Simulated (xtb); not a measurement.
xtb input (GFN2-xTB):

```bash
xtb mol.xyz --gfn 2 --sp --chrg 1 --uhf 0
```
mol.xyz:
```
3

N     -0.00000000    -0.00000000    -0.43758825
N      0.00000000     0.00000000     0.64838676
H     -0.00000000    -0.00000000    -1.47558960
```

Output:

```
-----------------------------------------------------------
     |                   =====================                   |
     |                           x T B                           |
     |                   =====================                   |
     |                         S. Grimme                         |
     |          Mulliken Center for Theoretical Chemistry        |
     |                    University of Bonn                     |
      -----------------------------------------------------------

   xtb is free software: you can redistribute it and/or modify it under
   the terms of the GNU Lesser General Public License as published by
   the Free Software Foundation, either version 3 of the License, or
   (at your option) any later version.

   xtb is distributed in the hope that it will be useful,
   but WITHOUT ANY WARRANTY; without even the implied warranty of
   MERCHANTABILITY or FITNESS FOR A PARTICULAR PURPOSE.  See the
   GNU Lesser General Public License for more details.

   Cite this work as:
   * C. Bannwarth, E. Caldeweyher, S. Ehlert, A. Hansen, P. Pracht,
     J. Seibert, S. Spicher, S. Grimme, WIREs Comput. Mol. Sci., 2020, 11,
     e01493. DOI: 10.1002/wcms.1493

   for GFN2-xTB:
   * C. Bannwarth, S. Ehlert and S. Grimme., J. Chem. Theory Comput., 2019,
     15, 1652-1671. DOI: 10.1021/acs.jctc.8b01176
   for GFN1-xTB:
   * S. Grimme, C. Bannwarth, P. Shushkov, J. Chem. Theory Comput., 2017,
     13, 1989-2009. DOI: 10.1021/acs.jctc.7b00118
   for GFN0-xTB:
   * P. Pracht, E. Caldeweyher, S. Ehlert, S. Grimme, ChemRxiv, 2019, preprint.
     DOI: 10.26434/chemrxiv.8326202.v1
   for GFN-FF:
   * S. Spicher and S. Grimme, Angew. Chem. Int. Ed., 2020, 59, 15665-15673.
     DOI: 10.1002/anie.202004239

   for ALPB and GBSA implicit solvation:
   * S. Ehlert, M. Stahn, S. Spicher, S. Grimme, J. Chem. Theory Comput.,
     2021, 17, 4250-4261. DOI: 10.1021/acs.jctc.1c00471

   for ddCOSMO and CPCM-X implicit solvation:
   * M. Stahn, S. Ehlert, S. Grimme, J. Phys. Chem. A,
     2023, XX, XXXX-XXXX. DOI: 10.1021/acs.jpca.3c04382

   for DFT-D4:
   * E. Caldeweyher, C. Bannwarth and S. Grimme, J. Chem. Phys., 2017,
     147, 034112. DOI: 10.1063/1.4993215
   * E. Caldeweyher, S. Ehlert, A. Hansen, H. Neugebauer, S. Spicher,
     C. Bannwarth and S. Grimme, J. Chem. Phys., 2019, 150, 154122.
     DOI: 10.1063/1.5090222
   * E. Caldeweyher, J.-M. Mewes, S. Ehlert and S. Grimme, Phys. Chem. Chem. Phys.
     2020, 22, 8499-8512. DOI: 10.1039/D0CP00502A

   for sTDA-xTB:
   * S. Grimme and C. Bannwarth, J. Chem. Phys., 2016, 145, 054103.
     DOI: 10.1063/1.4959605

   in the mass-spec context:
   * V. Asgeirsson, C. Bauer and S. Grimme, Chem. Sci., 2017, 8, 4879.
     DOI: 10.1039/c7sc00601b
   * J. Koopman and S. Grimme, ACS Omega 2019, 4, 12, 15120-15133.
     DOI: 10.1021/acsomega.9b02011

   for metadynamics refer to:
   * S. Grimme, J. Chem. Theory Comput., 2019, 155, 2847-2862
     DOI: 10.1021/acs.jctc.9b00143

   for SPH calculations refer to:
   * S. Spicher and S. Grimme, J. Chem. Theory Comput., 2021, 17, 1701-1714
     DOI: 10.1021/acs.jctc.0c01306

   for ONIOM refer to:
   * C. Plett, A. Katbashev, S. Ehlert, S. Grimme, M. Bursch,
     Phys. Chem. Chem. Phys., 2023, 25, 17860-17868. DOI: 10.1039/D3CP02178E

   for DIPRO refer to:
   * J. Kohn, N. Gildemeister, S. Grimme, D. Fazzi, A. Hansen,
     J. Chem. Phys., 2023, just accepted.

   for PTB refer to:
   * S. Grimme, M. Mueller, A. Hansen, J. Chem. Phys., 2023, 158, 124111.
     DOI: 10.1063/5.0137838

   with help from (in alphabetical order)
   P. Atkinson, C. Bannwarth, F. Bohle, G. Brandenburg, E. Caldeweyher
   M. Checinski, S. Dohm, S. Ehlert, S. Ehrlich, I. Gerasimov, C. Hölzer
   A. Katbashev, J. Kohn, J. Koopman, C. Lavigne, S. Lehtola, F. März, M. Müller,
   F. Musil, H. Neugebauer, J. Pisarek, C. Plett, P. Pracht, F. Pultar,
   J. Seibert, P. Shushkov, S. Spicher, M. Stahn, M. Steiner, T. Strunk,
   J. Stückrath, T. Rose, and J. Unsleber

   ID    Z sym.   atoms
    1    7 N      1, 2
    2    1 H      3

           -------------------------------------------------
          |                Calculation Setup                |
           -------------------------------------------------

           -------------------------------------------------
          |                 G F N 2 - x T B                 |
           -------------------------------------------------

        Reference                      10.1021/acs.jctc.8b01176
      * Hamiltonian:
        H0-scaling (s, p, d)           1.850000    2.230000    2.230000
        zeta-weighting                 0.500000
      * Dispersion:
        s8                             2.700000
        a1                             0.520000
        a2                             5.000000
        s9                             5.000000
      * Repulsion:
        kExp                           1.500000    1.000000
        rExp                           1.000000
      * Coulomb:
        alpha                          2.000000
        third order                    shell-resolved
        anisotropic                    true
        a3                             3.000000
        a5                             4.000000
        cn-shift                       1.200000
        cn-exp                         4.000000
        max-rad                        5.000000

          ...................................................
          :                      SETUP                      :
          :.................................................:
          :  # basis functions                   9          :
          :  # atomic orbitals                   9          :
          :  # shells                            5          :
          :  # electrons                        10          :
          :  max. iterations                   250          :
          :  Hamiltonian                  GFN2-xTB          :
          :  restarted?                      false          :
          :  GBSA solvation                  false          :
          :  PC potential                    false          :
          :  electronic temp.          300.0000000     K    :
          :  accuracy                    1.0000000          :
          :  -> integral cutoff          0.2500000E+02      :
          :  -> integral neglect         0.1000000E-07      :
          :  -> SCF convergence          0.1000000E-05 Eh   :
          :  -> wf. convergence          0.1000000E-03 e    :
          :  Broyden damping             0.4000000          :
          :  net charge                          1          :
          :  unpaired electrons                  0          :
          ...................................................

 iter      E             dE          RMSdq      gap      omega  full diag
   1     -5.8289046 -0.582890E+01  0.981E+00    6.56       0.0  T
   2     -5.8489287 -0.200241E-01  0.561E+00    5.58       1.0  T
   3     -5.8507452 -0.181655E-02  0.240E+00    5.44       1.0  T
   4     -5.8544117 -0.366651E-02  0.404E-01    5.07       1.0  T
   5     -5.8544410 -0.292178E-04  0.976E-02    5.10       1.0  T
   6     -5.8544494 -0.844442E-05  0.386E-02    5.09       1.5  T
   7     -5.8544518 -0.243432E-05  0.317E-03    5.09      18.2  T
   8     -5.8544518 -0.789768E-08  0.380E-04    5.09     151.8  T
   9     -5.8544518 -0.485478E-11  0.284E-05    5.09    2035.0  T

   *** convergence criteria satisfied after 9 iterations ***

         #    Occupation            Energy/Eh            Energy/eV
      -------------------------------------------------------------
         1        2.0000           -1.0603963             -28.8549
         2        2.0000           -0.9490235             -25.8242
         3        2.0000           -0.9239158             -25.1410
         4        2.0000           -0.9239158             -25.1410
         5        2.0000           -0.8211039             -22.3434 (HOMO)
         6                         -0.6339188             -17.2498 (LUMO)
         7                         -0.6339188             -17.2498
         8                         -0.3160314              -8.5997
         9                          0.6824413              18.5702
      -------------------------------------------------------------
                  HL-Gap            0.1871850 Eh            5.0936 eV
             Fermi-level           -0.7275113 Eh          -19.7966 eV

 SCC (total)                   0 d,  0 h,  0 min,  0.002 sec
 SCC setup                      ...        0 min,  0.000 sec (  4.665%)
 Dispersion                     ...        0 min,  0.000 sec (  1.329%)
 classical contributions        ...        0 min,  0.000 sec (  0.699%)
 integral evaluation            ...        0 min,  0.000 sec ( 11.110%)
 iterations                     ...        0 min,  0.001 sec ( 58.357%)
 molecular gradient             ...        0 min,  0.000 sec ( 17.747%)
 printout                       ...        0 min,  0.000 sec (  5.584%)

         :::::::::::::::::::::::::::::::::::::::::::::::::::::
         ::                     SUMMARY                     ::
         :::::::::::::::::::::::::::::::::::::::::::::::::::::
         :: total energy              -5.744574374302 Eh    ::
         :: gradient norm              0.022538775479 Eh/a0 ::
         :: HOMO-LUMO gap              5.093564209463 eV    ::
         ::.................................................::
         :: SCC energy                -5.854451846488 Eh    ::
         :: -> isotropic ES            0.177060326457 Eh    ::
         :: -> anisotropic ES         -0.031423414688 Eh    ::
         :: -> anisotropic XC          0.041257554113 Eh    ::
         :: -> dispersion             -0.000285529989 Eh    ::
         :: repulsion energy           0.109877472186 Eh    ::
         :: add. restraining           0.000000000000 Eh    ::
         :: total charge               1.000000000000 e     ::
         :::::::::::::::::::::::::::::::::::::::::::::::::::::

           -------------------------------------------------
          |                Property Printout                |
           -------------------------------------------------

    * Orbital Energies and Occupations

         #    Occupation            Energy/Eh            Energy/eV
      -------------------------------------------------------------
         1        2.0000           -1.0603963             -28.8549
         2        2.0000           -0.9490235             -25.8242
         3        2.0000           -0.9239158             -25.1410
         4        2.0000           -0.9239158             -25.1410
         5        2.0000           -0.8211039             -22.3434 (HOMO)
         6                         -0.6339188             -17.2498 (LUMO)
         7                         -0.6339188             -17.2498
         8                         -0.3160314              -8.5997
         9                          0.6824413              18.5702
      -------------------------------------------------------------
                  HL-Gap            0.1871850 Eh            5.0936 eV
             Fermi-level           -0.7275113 Eh          -19.7966 eV

     #   Z          covCN         q      C6AA      α(0)
     1   7 N        1.839     0.264    17.556     6.209
     2   7 N        0.981     0.358    15.488     5.662
     3   1 H        0.858     0.378     0.521     1.131

 Mol. C6AA /au·bohr⁶  :         78.187748
 Mol. C8AA /au·bohr⁸  :       1652.931363
 Mol. α(0) /au        :         13.001959

Wiberg/Mayer (AO) data.
largest (>0.10) Wiberg bond orders for each atom

 ---------------------------------------------------------------------------
     #   Z sym  total        # sym  WBO       # sym  WBO       # sym  WBO
 ---------------------------------------------------------------------------
Note: The following floating-point exceptions are signalling: IEEE_DENORMAL
normal termination of xtb
     1   7 N    3.771 --     2 N    2.966     3 H    0.805
     2   7 N    3.018 --     1 N    2.966
     3   1 H    0.857 --     1 N    0.805
 ---------------------------------------------------------------------------

Topologies differ in total number of bonds
Writing topology from bond orders to xtbtopo.mol

molecular dipole:
                 x           y           z       tot (Debye)
 q only:        0.000       0.000      -0.834
   full:       -0.000      -0.000      -1.195       3.038
molecular quadrupole (traceless):
                xx          xy          yy          xz          yz          zz
 q only:       -1.829       0.000      -1.829       0.000       0.000       3.659
  q+dip:       -2.419       0.000      -2.419      -0.000       0.000       4.838
   full:       -1.577       0.000      -1.577      -0.000       0.000       3.154

           -------------------------------------------------
          | TOTAL ENERGY               -5.744574374302 Eh   |
          | GRADIENT NORM               0.022538775479 Eh/α |
          | HOMO-LUMO GAP               5.093564209463 eV   |
           -------------------------------------------------

------------------------------------------------------------------------
------------------------------------------------------------------------
 total:
 SCF:
```
